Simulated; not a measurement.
# C₃HO+: geometry and frequencies at several levels

The task, for C₃HO+: geometry and frequencies at several levels. Charge +1.

Computed with an electronic-structure code (the levels named in each step, unless a step's input says otherwise).

## 1. The system as given

Bond lengths: C1–C2 1.216 Å, C2–C3 1.341 Å, C3–O4 1.112 Å, C1–H5 1.067 Å. Angles: C1–C2–C3 180.0°, C2–C1–H5 180.0°, C2–C3–O4 180.0°.

Structure file:

```xyz
5

C     0.0000    0.0000   -1.2750
C     0.0000    0.0000   -0.0588
C     0.0000    0.0000    1.2819
O     0.0000    0.0000    2.3944
H     0.0000    0.0000   -2.3424
```

## 2. A rough first relaxation, PBE-D4/def2-SVP

Contents of input.yaml:

```yaml
crystal:
  periodic: [false, false, false]
  atoms:
    - { symbol: C, position_ang: [0.0, 0.0, -1.275] }
    - { symbol: C, position_ang: [0.0, 0.0, -0.05883] }
    - { symbol: C, position_ang: [0.0, 0.0, 1.28187] }
    - { symbol: O, position_ang: [0.0, 0.0, 2.39435] }
    - { symbol: H, position_ang: [0.0, 0.0, -2.34239] }
total_charge: 1
basis:
  gaussian: { orbitals: def2-SVP }
hamiltonian:
  xc: pbe
  dispersion: d4
relax:
  f_tol: 0.03
  max_steps: 200
```

Started as:

```console
> dft run input.yaml --threads 2 --pin off --max-ram 5120MiB --backend cpu --events-out ev --progress --plain --runs-dir out
```

Further steps of the session: Relaxation, PBE0-D4/def2-TZVPP; Frequencies, PBE0-D4/def2-TZVPP; Relaxation, PBE-D4/def2-TZVPP; Frequencies, PBE-D4/def2-TZVPP; Relaxation, r2SCAN-D4/def2-TZVPP; Frequencies, r2SCAN-D4/def2-TZVPP; Relaxation, B3LYP-D4/def2-TZVPP; Frequencies, B3LYP-D4/def2-TZVPP; Relaxation, B2PLYP/def2-TZVPP.

**Question.** What will these runs give? Wanted: C1–C2 at B2PLYP/def2-TZVPP; C2–C3 at B2PLYP/def2-TZVPP; C3–O4 at B2PLYP/def2-TZVPP; frequencies at B3LYP-D4/def2-TZVPP.

As calculated:

| quantity | value |
| --- | --- |
| C1–C2 at B2PLYP/def2-TZVPP | 1.215 Å |
| C2–C3 at B2PLYP/def2-TZVPP | 1.335 Å |
| C3–O4 at B2PLYP/def2-TZVPP | 1.129 Å |
| frequencies at B3LYP-D4/def2-TZVPP | 202 to 3362 cm⁻¹ |

In words: The C–C distance spreads over 0.013 Å, from PBE0-D4/def2-TZVPP (shortest) to PBE-D4/def2-TZVPP. The geometry at B2PLYP/def2-TZVPP gives a rotational constant B of 4454.1 MHz for the commonest isotopes; measured is 4460.59 MHz (“High-resolution ro-vibrational and rotational spectroscopy of HC3O+”, 2023, pmc:10370459), a miss of -0.1 %. Ground-state constants hold zero-point motion. The misses by level: PBE0-D4/def2-TZVPP +0.6 % (16 s); PBE-D4/def2-TZVPP -0.9 % (12 s); r2SCAN-D4/def2-TZVPP +0.4 % (19 s); B3LYP-D4/def2-TZVPP +0.5 % (16 s); B2PLYP/def2-TZVPP -0.1 % (52 s). No mode is imaginary, so the geometry is a minimum.

**Sources of the measured values.**

The ground-state rotational constant of the main isotopologue is $B_0 = 4460.58896 \pm 0.00057$ MHz from a merged fit of laboratory Fourier-transform microwave lines, taken in a discharge jet, and radio lines from the cloud TMC-1 [3]. Millimetre-wave/infrared double resonance on trapped bare ions, fitted together with earlier microwave lines, gives $4460.58846 \pm 0.00011$ MHz [2]. The two agree within their uncertainties but are not fully independent.

Infrared predissociation of the Ne-tagged ion at 8 K shows bands at 555 $\mathrm{cm^{-1}}$ ($\nu_6$, C–C–O bend), 764 $\mathrm{cm^{-1}}$ ($\nu_5$, C–C–H bend), 906 $\mathrm{cm^{-1}}$ ($\nu_4$, C–C stretch) and 2313 $\mathrm{cm^{-1}}$ ($\nu_2$, C–O stretch), identified by comparison with calculated fundamentals [1].

For the C–H stretch, $\nu_1$, the tagged ion gives 3232 $\mathrm{cm^{-1}}$, with a second band of similar strength and unclear origin at 3249 $\mathrm{cm^{-1}}$ [1]. Leak-out spectroscopy of the bare ion, at a rotational temperature near 12 K, places the band origin at $3237.13203 \pm 0.00009$ $\mathrm{cm^{-1}}$, the uncertainty here and for the band origins below being that of the fit only; the wavemeter is accurate to a few thousandths of a $\mathrm{cm^{-1}}$ [2]. The two bands of the tagged ion are spaced like $\nu_2+\nu_4$ and $\nu_1$ of the bare ion, so the assignment of the 3232 $\mathrm{cm^{-1}}$ band to $\nu_1$ is uncertain. Anharmonicity lowers the C–H stretch fundamental by roughly 100 $\mathrm{cm^{-1}}$ from the harmonic wavenumber.

A band tentatively assigned to $\nu_2+\nu_5+\nu_7$, in resonance with $\nu_1$, has its origin at $3237.3005 \pm 0.0002$ $\mathrm{cm^{-1}}$ [2]. The combination $\nu_2+\nu_4$ lies at $3220.46732 \pm 0.00012$ $\mathrm{cm^{-1}}$, from an effective fit to its unsplit lines; splitting points to a perturbation at $J = 14$ [2].

In a joint fit of the infrared bands, the rotational constant is $4446.96 \pm 0.04$ MHz in the perturbed $v_1 = 1$ state and $4437.52 \pm 0.05$ MHz in the $\nu_2+\nu_4$ state [2]. Both are effective constants, smaller than $B_0$.

Sources

[1] "Descendant of the X-ogen carrier and a "mass of 69": Infrared action spectroscopic detection of HC$_3$O$^+$ and HC$_3$S$^+$" (2020, arXiv:2005.11515)
[2] "High-resolution ro-vibrational and rotational spectroscopy of HC3O+" (2023, doi:10.1039/d3cp01976d)
[3] "Discovery of HC3O+ in space: The chemistry of O-bearing species in TMC-1" (2020, arXiv:2010.04419)

“High-resolution ro-vibrational and rotational spectroscopy of HC3O+”, 2023, pmc:10370459 reports, for the gas of C3HO+: rotational constant 4460.59 ± 0.00011 MHz.

Time and hardware: 10 timed runs behind this (inputs of 5 atoms) took 2.2 to 40 s of wall time each (median 18 s), on 2 threads of AMD EPYC 7R43 (Zen 3). Of these: PBE-D4/def2-TZVPP relaxation, 6.2 s; B3LYP-D4/def2-TZVPP relaxation, 8.6 s; r2SCAN-D4/def2-TZVPP relaxation, 10 s; B2PLYP/def2-TZVPP relaxation, 27 s; PBE0-D4/def2-TZVPP vibrational analysis, 37 s; r2SCAN-D4/def2-TZVPP vibrational analysis, 40 s. The times give a sense of scale, and aren't a controlled comparison. The hosts were shared, so the times are rough. The program was a development build.
